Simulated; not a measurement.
# CH5 (doublet): correlated methods under varied settings at distance H1–H2 along a hydrogen transfer = 1.091 Å

What do other methods and options give for CH5 (doublet) at this geometry, and how long do they take?

The runs use an electronic-structure code, Gaussian basis; the settings change from run to run.

8 further runs of the same task are left out: 1 for a mislabelled method, 6 that didn't finish, 1 set aside as unsound or not needed.

**1. The system**

The geometry derives from fragments relaxed apart (PBE0/def2-TZVP) and kept rigid, so it is no stationary point. A hydrogen atom is moved between rigid fragments.

6 atoms, charge 0, spin multiplicity 2.

Atoms are counted from 1 here; the program's logs count them from 0.

Bond lengths: H2–C3 1.228 Å, C3–H4 1.080 Å, C3–H5 1.080 Å, C3–H6 1.080 Å. Angles: H2–C3–H4 90.0°, H2–C3–H5 90.0°, H2–C3–H6 90.0°, H4–C3–H5 120.0°, H4–C3–H6 120.0°, H5–C3–H6 120.0°.

**2. FCI/STO-3G**

File in.yaml:

```yaml
crystal:
  periodic: [false, false, false]
  atoms:
    - {symbol: H, position_ang: [-2.109318, 0.000000, 0.000000]}
    - {symbol: H, position_ang: [-1.018318, 0.000000, 0.000000]}
    - {symbol: C, position_ang: [0.209682, 0.000000, 0.000000]}
    - {symbol: H, position_ang: [0.209682, -1.080023, 0.000000]}
    - {symbol: H, position_ang: [0.209682, 0.540011, 0.935327]}
    - {symbol: H, position_ang: [0.209682, 0.540012, -0.935327]}
basis:
  gaussian: {orbitals: STO-3G, point_charges: [{charge: 1.00, position_ang: [5.015, -0.925, 0.029]}]}
magnetization: {spin_polarized: false, initial_magnetization: 1}
correlation: {method: fci, electrons: outside_noble_gas}
accuracy: high
```

Command:

```
dft run in.yaml --threads 1 --pin off --events-out ev --progress --plain --max-ram 2393MiB
```

Standard output:

```text
Functional definition: HF
  name "HF"
  cite "Fock, Z. Phys. 61, 126 (1930) doi:10.1007/BF01340294"
  parent pbe
  exchange = exact_x
  correlation = 0
143 factors; integrals over basis functions are off by at most 1.8e-8 eV
mean field evaluation 1: about -1090.9138 eV, gradient 6.5e0 eV
mean field evaluation 2: about -1090.9651 eV, gradient 6.5e0 eV
mean field evaluation 4: about -1091.4050 eV, gradient 1.4e0 eV
mean field evaluation 8: about -1091.4849 eV, gradient 5.0e-4 eV
mean field -1091.48490548 eV, -40.1113304414 hartree, gradient 2.9e-8 eV, S^2 0.750000; 0 other end points of the search recorded, 0 dependent functions left out
mean field evaluation 16: about -1091.5773 eV, gradient 3.6e0 eV
1 core orbitals not correlated: weight in the atoms' cores, before any rotation towards them, 1.000 or more for the frozen orbitals, at most 0.000 for the correlated occupied ones
reference -1091.48490548 eV, -40.1113304414 hartree; 5, 4 occupied and 4, 5 virtual orbitals, 143 factors
state -1094.20628978 eV, -40.2113394698 hartree
Total energy: -1094.20628978 eV, -40.2113394698 hartree
```

It took 0.18 s on 1 thread of Intel Xeon Platinum 8488C, shared host.

From the report: 15,876 determinants.

**3. CCSDT(Q)/B on UHF/6-31G***

Edit in.yaml of step 2 so:

```diff
@@ -10,5 +10,4 @@
 basis:
-  gaussian: {orbitals: STO-3G, point_charges: [{charge: 1.00, position_ang: [5.015, -0.925, 0.029]}]}
-magnetization: {spin_polarized: false, initial_magnetization: 1}
-correlation: {method: fci, electrons: outside_noble_gas}
-accuracy: high
+  gaussian: {orbitals: "6-31G*"}
+magnetization: {spin_polarized: true, initial_magnetization: 1}
+correlation: {method: ccsdt_q_b, electrons: all, diis_vectors: 1}
```

The command is unchanged.

Standard output, shortened:

```text
Functional definition: HF
  name "HF"
  cite "Fock, Z. Phys. 61, 126 (1930) doi:10.1007/BF01340294"
  parent pbe
[...]
501 factors; integrals over basis functions are off by at most 1.4e-7 eV
[...]
mean field -1105.67844634 eV, -40.6329334473 hartree, gradient 6.0e-6 eV, S^2 0.790428; 1 other end points of the search recorded, 0 dependent functions left out
reference -1105.67844634 eV, -40.6329334473 hartree; 6, 5 occupied and 19, 20 virtual orbitals, 501 factors
second order -3.96328347 eV of doubles, -0.00000000 eV of singles
cycle   1  -4.39142276 eV  change   -4.3e-1 eV  update   5.9e-2
[...]
cycle  18  -4.74729246 eV  change   -1.0e-6 eV  update   1.0e-6
perturbative correction -0.00275707 eV, -0.0001013205 hartree
Total energy: -1110.42849587 eV, -40.8074945478 hartree
```

Wall time 5.5 s (1 thread of Intel Xeon Platinum 8488C, shared host).

From the report: ⟨S²⟩ of the determinant 0.790 (pure doublet: 0.75); correlation -4.7500 eV; T1 0.013; largest double amplitude 0.09.

**4. CASCI(3,4)/6-31G**

Edit in.yaml of step 3 so:

```diff
@@ -10,4 +10,7 @@
 basis:
-  gaussian: {orbitals: "6-31G*"}
-magnetization: {spin_polarized: true, initial_magnetization: 1}
-correlation: {method: ccsdt_q_b, electrons: all, diis_vectors: 1}
+  gaussian: {orbitals: 6-31G}
+magnetization: {spin_polarized: false, initial_magnetization: 1}
+correlation: {active_space: {window: {electrons: 3, orbitals: 4}, fixed_orbitals: true, states: [{multiplicity: 2, weights: [0.5, 1]}], root: 1}}
+accuracy: high
+scf: {lower_state_search: light}
+output: {forces: true}
```

The command is unchanged.

Standard output, shortened:

```text
Functional definition: HF
  name "HF"
  cite "Fock, Z. Phys. 61, 126 (1930) doi:10.1007/BF01340294"
  parent pbe
[...]
463 factors; integrals over basis functions are off by at most 4.1e-9 eV
[...]
mean field -1105.01722405 eV, -40.6086339763 hartree, gradient 2.7e-8 eV, S^2 0.750000; 0 other end points of the search recorded, 0 dependent functions left out
reference -1105.01722405 eV, -40.6086339763 hartree; 6, 5 occupied and 13, 14 virtual orbitals, 463 factors
state -1105.04906341 eV, -40.6098040513 hartree
state -1097.18696453 eV, -40.3208772465 hartree
[...]
WARN: the results are in doubt because the space or a class takes a part of the degenerate orbitals at 8.7584 eV
Total energy: -1097.18696453 eV, -40.3208772465 hartree
Atom 0 at    -2.109318     0.000000     0.000000 Å, force     3.905360    -0.001001    -0.000000 eV/Å
Atom 1 at    -1.018318     0.000000     0.000000 Å, force    -8.500887    -0.008176    -0.000000 eV/Å
Atom 2 at     0.209682     0.000000     0.000000 Å, force     6.699295     0.019751    -0.000000 eV/Å
Atom 3 at     0.209682    -1.080023     0.000000 Å, force    -0.708886    -2.539039     0.000000 eV/Å
Atom 4 at     0.209682     0.540011     0.935327 Å, force    -0.697441     1.264232     2.184857 eV/Å
Atom 5 at     0.209682     0.540012    -0.935327 Å, force    -0.697441     1.264232    -2.184857 eV/Å
Dipole moment:    -0.145835    -0.000188    -0.000000 e Å
In doubt: the space or a class takes a part of the degenerate orbitals at 8.7584 eV
```

It took 0.24 s on 1 thread of Intel Xeon Platinum 8488C, shared host.

From the report: 24 determinants; active occupations (of the averaged states) 1.72, 0.87, 0.41, 0.00. Mind the lines of doubt at the end of the log.

**5. CASSCF(1,6)/def2-mTZVP**

Edit in.yaml of step 4 so:

```diff
@@ -10,7 +10,5 @@
 basis:
-  gaussian: {orbitals: 6-31G}
+  gaussian: {orbitals: def2-mTZVP}
 magnetization: {spin_polarized: false, initial_magnetization: 1}
-correlation: {active_space: {window: {electrons: 3, orbitals: 4}, fixed_orbitals: true, states: [{multiplicity: 2, weights: [0.5, 1]}], root: 1}}
-accuracy: high
-scf: {lower_state_search: light}
-output: {forces: true}
+correlation: {active_space: {window: {electrons: 1, orbitals: 6}}}
+scf: {lower_state_search: off}
```

Launched as before.

Standard output:

```text
Functional definition: HF
  name "HF"
  cite "Fock, Z. Phys. 61, 126 (1930) doi:10.1007/BF01340294"
  parent pbe
  exchange = exact_x
  correlation = 0
these checks for a lower state are left out or cut short: stability, starts, cluster_reference, orbital_swaps, neighbouring_geometries, increment
358 factors; integrals over basis functions are off by at most 1.2e-3 eV
mean field evaluation 1: about -1104.4780 eV, gradient 1.9e1 eV
mean field evaluation 2: about -1104.4795 eV, gradient 1.9e1 eV
mean field evaluation 4: about -1105.6952 eV, gradient 2.5e0 eV
mean field evaluation 8: about -1105.7782 eV, gradient 9.1e-2 eV
mean field -1105.77823546 eV, -40.6366006298 hartree, gradient 1.3e-6 eV, S^2 0.750000; 0 other end points of the search recorded, 0 dependent functions left out
reference -1105.77823546 eV, -40.6366006298 hartree; 6, 5 occupied and 28, 29 virtual orbitals, 358 factors
state -1105.77823546 eV, -40.6366006298 hartree
Total energy: -1105.77823546 eV, -40.6366006298 hartree
Checks for a lower state left out: stability, starts, cluster_reference, orbital_swaps, neighbouring_geometries, increment
```

Wall time 0.12 s (1 thread of Intel Xeon Platinum 8488C, shared host).

From the report: 6 determinants; active occupations 1.00, 0.00, 0.00, 0.00, 0.00, 0.00. With so small a space the active step adds no correlation: the energy is the mean field's.

**6. CCSD(T) on ROHF/6-31G**

Edit in.yaml of step 5 so:

```diff
@@ -10,5 +10,5 @@
 basis:
-  gaussian: {orbitals: def2-mTZVP}
+  gaussian: {orbitals: 6-31G}
 magnetization: {spin_polarized: false, initial_magnetization: 1}
-correlation: {active_space: {window: {electrons: 1, orbitals: 6}}}
-scf: {lower_state_search: off}
+correlation: {method: ccsd_t, electrons: all}
+output: {forces: true}
```

The command is unchanged.

Standard output, shortened:

```text
Functional definition: HF
  name "HF"
  cite "Fock, Z. Phys. 61, 126 (1930) doi:10.1007/BF01340294"
  parent pbe
[...]
287 factors; integrals over basis functions are off by at most 5.0e-4 eV
[...]
mean field -1105.01722760 eV, -40.6086341066 hartree, gradient 8.7e-6 eV, S^2 0.750000; 1 other end points of the search recorded, 0 dependent functions left out
[...]
reference -1105.01722760 eV, -40.6086341066 hartree; 6, 5 occupied and 13, 14 virtual orbitals, 287 factors
second order -2.98455570 eV of doubles, -0.10556536 eV of singles
cycle   1  -3.48230129 eV  change   -3.9e-1 eV  update   5.1e-2
[...]
cycle  11  -3.71467896 eV  change   -2.8e-7 eV  update   1.0e-6
perturbative correction -0.06059493 eV, -0.0022268228 hartree
[...]
Total energy: -1108.79250149 eV, -40.7473728631 hartree
Atom 0 at    -2.109318     0.000000     0.000000 Å, force    -0.275204     0.000000     0.000000 eV/Å
Atom 1 at    -1.018318     0.000000     0.000000 Å, force    -0.789558    -0.000000    -0.000000 eV/Å
Atom 2 at     0.209682     0.000000     0.000000 Å, force    -2.975966    -0.000009     0.000000 eV/Å
Atom 3 at     0.209682    -1.080023     0.000000 Å, force     1.346909    -0.512378     0.000000 eV/Å
Atom 4 at     0.209682     0.540011     0.935327 Å, force     1.346910     0.256194     0.443743 eV/Å
Atom 5 at     0.209682     0.540012    -0.935327 Å, force     1.346910     0.256194    -0.443743 eV/Å
Dipole moment:     0.052309     0.000000     0.000000 e Å
```

Run time: 0.6 s. Hardware: 1 thread of Intel Xeon Platinum 8488C, shared host.

From the report: correlation -3.7753 eV; T1 0.022; largest double amplitude 0.09.

**7. CCSDT(Q) on UHF/STO-3G**

Edit in.yaml of step 6 so:

```diff
@@ -10,5 +10,6 @@
 basis:
-  gaussian: {orbitals: 6-31G}
-magnetization: {spin_polarized: false, initial_magnetization: 1}
-correlation: {method: ccsd_t, electrons: all}
+  gaussian: {orbitals: STO-3G}
+magnetization: {spin_polarized: true, initial_magnetization: 1}
+correlation: {method: ccsdt_q, electrons: outside_noble_gas}
+scf: {omitted_lower_state_checks: [cluster_reference]}
 output: {forces: true}
```

The command is unchanged.

Standard output, shortened:

```text
Functional definition: HF
  name "HF"
  cite "Fock, Z. Phys. 61, 126 (1930) doi:10.1007/BF01340294"
  parent pbe
[...]
142 factors; integrals over basis functions are off by at most 3.3e-8 eV
[...]
mean field -1091.73458335 eV, -40.1205059338 hartree, gradient 1.9e-6 eV, S^2 0.800022; 0 other end points of the search recorded, 0 dependent functions left out
1 core orbitals not correlated: weight in the atoms' cores, before any rotation towards them, 1.000 or more for the frozen orbitals, at most 0.000 for the correlated occupied ones
reference -1091.73458335 eV, -40.1205059338 hartree; 5, 4 occupied and 4, 5 virtual orbitals, 142 factors
second order -1.63183278 eV of doubles, -0.00000000 eV of singles
cycle   1  -2.08089085 eV  change   -4.5e-1 eV  update   5.4e-2
[...]
cycle  11  -2.42439479 eV  change    1.7e-7 eV  update   8.2e-7
perturbative correction -0.00191915 eV, -0.0000705273 hartree
[...]
Total energy: -1094.16089729 eV, -40.2096713266 hartree
Atom 0 at    -2.109318     0.000000     0.000000 Å, force     0.091265     0.000000    -0.000000 eV/Å
Atom 1 at    -1.018318     0.000000     0.000000 Å, force    -1.165659    -0.000000     0.000000 eV/Å
Atom 2 at     0.209682     0.000000     0.000000 Å, force    -3.931971    -0.000012     0.000000 eV/Å
Atom 3 at     0.209682    -1.080023     0.000000 Å, force     1.668788    -0.987776    -0.000000 eV/Å
Atom 4 at     0.209682     0.540011     0.935327 Å, force     1.668789     0.493894     0.855452 eV/Å
Atom 5 at     0.209682     0.540012    -0.935327 Å, force     1.668789     0.493894    -0.855452 eV/Å
Dipole moment:    -0.008222    -0.000000     0.000000 e Å
Checks for a lower state left out: cluster_reference
```

It took 3 s on 1 thread of Intel Xeon Platinum 8488C, shared host.

From the report: ⟨S²⟩ of the determinant 0.800 (pure doublet: 0.75); correlation -2.4263 eV; T1 0.012; largest double amplitude 0.10.

**8. CCSDT(Q)/B on UHF/6-31G**

Edit in.yaml of step 7 so:

```diff
@@ -10,6 +10,6 @@
 basis:
-  gaussian: {orbitals: STO-3G}
+  gaussian: {orbitals: 6-31G, point_charges: [{charge: -0.50, position_ang: [4.841, -0.294, -0.728]}]}
 magnetization: {spin_polarized: true, initial_magnetization: 1}
-correlation: {method: ccsdt_q, electrons: outside_noble_gas}
-scf: {omitted_lower_state_checks: [cluster_reference]}
+correlation: {method: ccsdt_q_b, electrons: outside_noble_gas}
+accuracy: high
 output: {forces: true}
```

The command is unchanged.

Standard output, shortened:

```text
Functional definition: HF
  name "HF"
  cite "Fock, Z. Phys. 61, 126 (1930) doi:10.1007/BF01340294"
  parent pbe
[...]
463 factors; integrals over basis functions are off by at most 3.3e-9 eV
[...]
mean field -1105.26074512 eV, -40.6175832105 hartree, gradient 2.6e-8 eV, S^2 0.792747; 1 other end points of the search recorded, 0 dependent functions left out
1 core orbitals not correlated: weight in the atoms' cores, before any rotation towards them, 1.000 or more for the frozen orbitals, at most 0.000 for the correlated occupied ones
reference -1105.26074512 eV, -40.6175832105 hartree; 5, 4 occupied and 13, 14 virtual orbitals, 463 factors
second order -2.78108072 eV of doubles, -0.00000000 eV of singles
cycle   1  -3.18439214 eV  change   -4.0e-1 eV  update   5.5e-2
[...]
cycle  21  -3.49959173 eV  change  -5.4e-10 eV  update  7.4e-10
perturbative correction -0.00305681 eV, -0.0001123355 hartree
[...]
Total energy: -1108.76339366 eV, -40.7463031701 hartree
Atom 0 at    -2.109318     0.000000     0.000000 Å, force    -0.250732     0.000186     0.000470 eV/Å
Atom 1 at    -1.018318     0.000000     0.000000 Å, force    -0.909260     0.001928     0.004909 eV/Å
Atom 2 at     0.209682     0.000000     0.000000 Å, force    -2.999831    -0.002455    -0.007200 eV/Å
Atom 3 at     0.209682    -1.080023     0.000000 Å, force     1.388487    -0.503814    -0.003287 eV/Å
Atom 4 at     0.209682     0.540011     0.935327 Å, force     1.374906     0.256708     0.444264 eV/Å
Atom 5 at     0.209682     0.540012    -0.935327 Å, force     1.391149     0.248451    -0.436583 eV/Å
Dipole moment:     0.117530    -0.002085    -0.005277 e Å
```

It took 10 s on 1 thread of Intel Xeon Platinum 8488C, shared host.

From the report: ⟨S²⟩ of the determinant 0.793 (pure doublet: 0.75); correlation -3.5026 eV; T1 0.014; largest double amplitude 0.09.

**9. CISD/cc-pVTZ-DK**

File in.yaml:

```yaml
crystal:
  periodic: [false, false, false]
  atoms:
    - {symbol: H, position_ang: [-2.109318, 0.000000, 0.000000]}
    - {symbol: H, position_ang: [-1.018318, 0.000000, 0.000000]}
    - {symbol: C, position_ang: [0.209682, 0.000000, 0.000000]}
    - {symbol: H, position_ang: [0.209682, -1.080023, 0.000000]}
    - {symbol: H, position_ang: [0.209682, 0.540011, 0.935327]}
    - {symbol: H, position_ang: [0.209682, 0.540012, -0.935327]}
basis:
  gaussian: {orbitals: cc-pVTZ-DK, point_charges: [{charge: 1.00, position_ang: [3.302, -0.346, 0.930]}]}
magnetization: {spin_polarized: false, initial_magnetization: 1}
correlation: {active_space: {ras: {orbitals: [4, 1, 94], electrons: 9, max_holes: 2, max_particles: 2}, fixed_orbitals: true}}
scf: {lower_state_search: off}
```

Same command.

Standard output:

```text
Functional definition: HF
  name "HF"
  cite "Fock, Z. Phys. 61, 126 (1930) doi:10.1007/BF01340294"
  parent pbe
  exchange = exact_x
  correlation = 0
these checks for a lower state are left out or cut short: stability, starts, cluster_reference, orbital_swaps, neighbouring_geometries, increment
540 factors; integrals over basis functions are off by at most 1.3e-3 eV
mean field evaluation 1: about -1105.2579 eV, gradient 2.1e1 eV
mean field evaluation 2: about -1105.2576 eV, gradient 2.1e1 eV
mean field evaluation 4: about -1106.6599 eV, gradient 2.6e0 eV
mean field evaluation 8: about -1106.7626 eV, gradient 1.1e-1 eV
mean field -1106.76265332 eV, -40.6727773189 hartree, gradient 9.8e-7 eV, S^2 0.750000; 0 other end points of the search recorded, 0 dependent functions left out
reference -1106.76265332 eV, -40.6727773189 hartree; 6, 5 occupied and 94, 95 virtual orbitals, 540 factors
state -1112.99453850 eV, -40.9017948752 hartree
Total energy: -1112.99453850 eV, -40.9017948752 hartree
Relativity: scalar
Checks for a lower state left out: stability, starts, cluster_reference, orbital_swaps, neighbouring_geometries, increment
```

Run time: 26 s. Hardware: 1 thread of Intel Xeon Platinum 8488C, shared host; peak memory 0.91 GiB.

From the report: 372,903 determinants.

**10. All runs side by side**

 † marks a result that the program doubts.

| level | correlated | functions | energy (eV) | time |
| --- | --- | --- | --- | --- |
| FCI/STO-3G (beside a point charge) | outside noble gas | 10 | -1094.2063 | 0.18 s |
| CCSDT(Q)/B on UHF/6-31G* | all | 25 | -1110.4285 | 5.5 s |
| CASCI(3,4)/6-31G (excited root 1 of an average) † |  | 19 | -1097.1870 | 0.24 s |
| CASSCF(1,6)/def2-mTZVP |  | 34 | -1105.7782 | 0.12 s |
| CCSD(T) on ROHF/6-31G | all | 19 | -1108.7925 | 0.6 s |
| CCSDT(Q) on UHF/STO-3G | outside noble gas | 10 | -1094.1609 | 3 s |
| CCSDT(Q)/B on UHF/6-31G (beside a point charge) | outside noble gas | 19 | -1108.7634 | 10 s |
| CISD/cc-pVTZ-DK (beside a point charge) | outside noble gas | 100 | -1112.9945 | 26 s |

**11. What came out**

| quantity | value |
| --- | --- |
| runs | 8 |
| quickest | CASSCF(1,6)/def2-mTZVP, 0.12 s |
| slowest | CISD/cc-pVTZ-DK (beside a point charge), 26 s |

**Reading.** Total energies in different bases, with other cores or another treatment of relativity can't be set against each other. CISD/cc-pVTZ-DK (beside a point charge) took 217 times as long as CASSCF(1,6)/def2-mTZVP; the jobs differ in more than the method.
